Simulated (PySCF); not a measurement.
PySCF input (TPSSh/def2-TZVPD):

```python
from pyscf import gto, scf, dft

mol = gto.M(
    atom='''
    S     0.00008847    0.23160742   -0.44340035
    O    -0.00913114    1.47909038    0.36871709
    C     1.35685821   -0.79445686    0.19502839
    C    -1.34932659   -0.80911957    0.18682947
    H     1.25281814   -0.88687215    1.27606774
    H    -2.27826206   -0.29833962   -0.06004470
    H     1.34325030   -1.77162955   -0.28833934
    H     2.28168311   -0.27363282   -0.04622945
    H    -1.32220226   -1.78607156   -0.29641485
    H    -1.25084331   -0.90043755    1.26848240
    ''',
    basis='def2-tzvpd',
    charge=0,
    spin=0,
    verbose=4,
)

mf = dft.RKS(mol, xc='tpssh').density_fit(auxbasis='def2-universal-jkfit')
mf.grids.level = 3
mf.conv_tol = 1e-9
mf.max_cycle = 100
mf.max_memory = 1500
mf.kernel()
if not mf.converged:
    mf = mf.newton()
    mf.kernel(mf.make_rdm1())
mf.analyze()
```

Output:

```
PySCF version 2.14.0

[INPUT] verbose = 4
[INPUT] num. atoms = 10
[INPUT] num. electrons = 42
[INPUT] charge = 0
[INPUT] spin (= nelec alpha-beta = 2S) = 0
[INPUT] symmetry False subgroup None
[INPUT] Mole.unit = angstrom
[INPUT] Symbol           X                Y                Z      unit          X                Y                Z       unit  Magmom
[INPUT]  1 S      0.000088470000   0.231607420000  -0.443400350000 AA    0.000167184070   0.437674592217  -0.837905225036 Bohr   0.0
[INPUT]  2 O     -0.009131140000   1.479090380000   0.368717090000 AA   -0.017255353805   2.795075731679   0.696774317547 Bohr   0.0
[INPUT]  3 C      1.356858210000  -0.794456860000   0.195028390000 AA    2.564090406768  -1.501305883182   0.368550243615 Bohr   0.0
[INPUT]  4 C     -1.349326590000  -0.809119570000   0.186829470000 AA   -2.549857707693  -1.529014389326   0.353056530298 Bohr   0.0
[INPUT]  5 H      1.252818140000  -0.886872150000   1.276067740000 AA    2.367483168487  -1.675945471004   2.411418544993 Bohr   0.0
[INPUT]  6 H     -2.278262060000  -0.298339620000  -0.060044700000 AA   -4.305291333387  -0.563780173907  -0.113468038232 Bohr   0.0
[INPUT]  7 H      1.343250300000  -1.771629550000  -0.288339340000 AA    2.538375183740  -3.347894643686  -0.544882383538 Bohr   0.0
[INPUT]  8 H      2.281683110000  -0.273632820000  -0.046229450000 AA    4.311756180946  -0.517091088492  -0.087360999389 Bohr   0.0
[INPUT]  9 H     -1.322202260000  -1.786071560000  -0.296414850000 AA   -2.498600152681  -3.375186087275  -0.560142885754 Bohr   0.0
[INPUT] 10 H     -1.250843310000  -0.900437550000   1.268482400000 AA   -2.363751280644  -1.701580361774   2.397084329831 Bohr   0.0

nuclear repulsion = 183.866700311064
number of shells = 86
number of NR pGTOs = 297
number of NR cGTOs = 214
basis = def2-tzvpd
ecp = {}

******** <class 'pyscf.df.df_jk.DFRKS'> ********
method = DFRKS
initial guess = minao
damping factor = 0
level_shift factor = 0
DIIS = <class 'pyscf.scf.diis.CDIIS'>
diis_start_cycle = 1
diis_space = 8
diis_damp = 0
SCF conv_tol = 1e-09
SCF conv_tol_grad = None
SCF max_cycles = 100
direct_scf = False
XC library pyscf.dft.libxc version 7.1.2
    S. Lehtola, C. Steigemann, M. J. T. Oliveira, and M. A. L. Marques,  SoftwareX 7, 1–5 (2018)
XC functionals = tpssh
    V. N. Staroverov, G. E. Scuseria, J. Tao, and J. P. Perdew,  J. Chem. Phys. 119, 12129 (2003)
radial grids:
    Treutler-Ahlrichs [JCP 102, 346 (1995); DOI:10.1063/1.469408] (M4) radial grids

becke partition: Becke, JCP 88, 2547 (1988); DOI:10.1063/1.454033
pruning grids: <function nwchem_prune>
grids dens level: 3
symmetrized grids: False
atomic radii adjust function: <function treutler_atomic_radii_adjust>
small_rho_cutoff = 0
Set gradient conv threshold to 3.16228e-05
Initial guess from minao.
tot grids = 120048
******** <class 'pyscf.df.df.DF'> ********
auxbasis = def2-universal-jkfit
init E= -553.625963979013
[...]
cycle= 10 E= -553.315408993062  delta_E= -9.62e-10  |g|= 8.58e-06  |ddm|= 0.00012
  HOMO = -0.219830146887586  LUMO = -0.00179091007551138  gap/eV = 5.93315
Extra cycle  E= -553.315408993059  delta_E= 2.73e-12  |g|= 9.02e-06  |ddm|= 2.13e-05
converged SCF energy = -553.315408993059
**** SCF Summaries ****
Total Energy =                        -553.315408993058782
Nuclear Repulsion Energy =             183.866700311064335
One-electron Energy =                -1124.824889143723794
Two-electron Energy =                  387.642779839600735
Two-electron Coulomb Energy =          435.111159894626724
DFT Exchange-Correlation Energy =      -47.468380055026003
HOMO-LUMO gap [eV] =                     5.933149840399553
**** MO energy ****
MO #1   energy= -88.8089490225056  occ= 2
MO #2   energy= -19.0139553920081  occ= 2
MO #3   energy= -10.1420249801229  occ= 2
MO #4   energy= -10.1420204828869  occ= 2
MO #5   energy= -7.94266344327566  occ= 2
MO #6   energy= -5.89215440086121  occ= 2
MO #7   energy= -5.89176929433323  occ= 2
MO #8   energy= -5.88560759287637  occ= 2
MO #9   energy= -0.9891156692604   occ= 2
MO #10  energy= -0.773399681378841 occ= 2
MO #11  energy= -0.706950600544921 occ= 2
MO #12  energy= -0.585767781404392 occ= 2
MO #13  energy= -0.455852122038934 occ= 2
MO #14  energy= -0.44539811537173  occ= 2
MO #15  energy= -0.444632294393817 occ= 2
MO #16  energy= -0.413694944091131 occ= 2
MO #17  energy= -0.389132632453593 occ= 2
MO #18  energy= -0.379588054043583 occ= 2
MO #19  energy= -0.343466480313663 occ= 2
MO #20  energy= -0.260317309077807 occ= 2
MO #21  energy= -0.219830146887586 occ= 2
MO #22  energy= -0.00179091007551138 occ= 0
MO #23  energy= 0.00264361519040224 occ= 0
MO #24  energy= 0.0109003320961073 occ= 0
MO #25  energy= 0.0222217402362581 occ= 0
MO #26  energy= 0.0364691387112096 occ= 0
MO #27  energy= 0.0448536663311632 occ= 0
MO #28  energy= 0.0449835917482884 occ= 0
MO #29  energy= 0.0656188192552672 occ= 0
MO #30  energy= 0.0766874470595897 occ= 0
MO #31  energy= 0.086182995160116  occ= 0
MO #32  energy= 0.093671134765297  occ= 0
MO #33  energy= 0.101030654514742  occ= 0
MO #34  energy= 0.119430952383586  occ= 0
MO #35  energy= 0.12490099771751   occ= 0
MO #36  energy= 0.12980158070908   occ= 0
MO #37  energy= 0.143000940753187  occ= 0
MO #38  energy= 0.147587597970146  occ= 0
MO #39  energy= 0.148511239277506  occ= 0
MO #40  energy= 0.163457684956851  occ= 0
MO #41  energy= 0.180542926237114  occ= 0
MO #42  energy= 0.181083568401339  occ= 0
MO #43  energy= 0.19057461705154   occ= 0
MO #44  energy= 0.194331903368285  occ= 0
MO #45  energy= 0.214955532294912  occ= 0
MO #46  energy= 0.228616163092999  occ= 0
MO #47  energy= 0.238773932658636  occ= 0
MO #48  energy= 0.250238588875725  occ= 0
MO #49  energy= 0.262550118732808  occ= 0
MO #50  energy= 0.262879790360212  occ= 0
MO #51  energy= 0.271531908837917  occ= 0
MO #52  energy= 0.274662611729962  occ= 0
MO #53  energy= 0.285035274460719  occ= 0
MO #54  energy= 0.285822851320547  occ= 0
MO #55  energy= 0.292273854546894  occ= 0
MO #56  energy= 0.292942839499821  occ= 0
MO #57  energy= 0.307532901902543  occ= 0
MO #58  energy= 0.320336790504046  occ= 0
MO #59  energy= 0.331583842209502  occ= 0
MO #60  energy= 0.33362692605634   occ= 0
MO #61  energy= 0.351721399197511  occ= 0
MO #62  energy= 0.362702242580762  occ= 0
MO #63  energy= 0.374216496355086  occ= 0
MO #64  energy= 0.388348212170178  occ= 0
MO #65  energy= 0.389064465632702  occ= 0
MO #66  energy= 0.391000981206007  occ= 0
MO #67  energy= 0.401532929533687  occ= 0
MO #68  energy= 0.402295311836777  occ= 0
MO #69  energy= 0.411167510840435  occ= 0
MO #70  energy= 0.425752397025961  occ= 0
MO #71  energy= 0.44165511044306   occ= 0
MO #72  energy= 0.450137987779278  occ= 0
MO #73  energy= 0.462465562745627  occ= 0
MO #74  energy= 0.464328011499526  occ= 0
MO #75  energy= 0.46818456298048   occ= 0
MO #76  energy= 0.507540431999976  occ= 0
MO #77  energy= 0.536562833193321  occ= 0
MO #78  energy= 0.541330307621406  occ= 0
MO #79  energy= 0.542225043328596  occ= 0
MO #80  energy= 0.563013286219704  occ= 0
MO #81  energy= 0.5800787292378    occ= 0
MO #82  energy= 0.596999069824979  occ= 0
MO #83  energy= 0.611524108714052  occ= 0
MO #84  energy= 0.612021570405157  occ= 0
MO #85  energy= 0.618732422317593  occ= 0
MO #86  energy= 0.630502203413266  occ= 0
MO #87  energy= 0.666144027234124  occ= 0
MO #88  energy= 0.66615034885136   occ= 0
MO #89  energy= 0.674019329236176  occ= 0
MO #90  energy= 0.683021240367164  occ= 0
MO #91  energy= 0.693397591783166  occ= 0
MO #92  energy= 0.702812238911286  occ= 0
MO #93  energy= 0.703773140147121  occ= 0
MO #94  energy= 0.729141927864669  occ= 0
MO #95  energy= 0.734753221229604  occ= 0
MO #96  energy= 0.73731325872216   occ= 0
MO #97  energy= 0.767579258432271  occ= 0
MO #98  energy= 0.797684499722034  occ= 0
MO #99  energy= 0.816893687378772  occ= 0
MO #100 energy= 0.851388307374016  occ= 0
MO #101 energy= 0.914051992408789  occ= 0
MO #102 energy= 0.935577689118144  occ= 0
MO #103 energy= 0.936785142629017  occ= 0
MO #104 energy= 0.953416891231983  occ= 0
MO #105 energy= 0.960364758828597  occ= 0
MO #106 energy= 0.972222913669856  occ= 0
MO #107 energy= 0.984845314440037  occ= 0
[...]
```
